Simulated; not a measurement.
# Work function of Zr(0001) slab by several functionals

All runs by the program (plane waves, PAW, no spin-orbit coupling): 8 layers on the in-plane lattice of PBE, ions relaxed at each level.

| level | work function (eV) | rough cost against PBE (one kind of shared host) |
|---|---|---|
| LDA | ___ | within a factor of 2 |
| PBE | 4.18 | 1 |
| PBEsol | ___ | within a factor of 2 |

### Question
Complete the blanks.

### Answer

- LDA, work function (eV): 4.36
- PBEsol, work function (eV): 4.25

### Question
Which level lies nearest to measurement, and on which side does PBE miss?

### Answer
Measured (a polycrystalline sample, not this face): 4.05 eV (measured; Richard Tran, Xiang-Guo Li, Joseph H. Montoya et al., Surface Science (2019), arXiv:1902.07811). Misses: LDA +0.31, PBE +0.13, PBEsol +0.20 eV. Nearest is PBE, though measured values of one face scatter by 0.1 eV or more.

The program is an electronic-structure code.
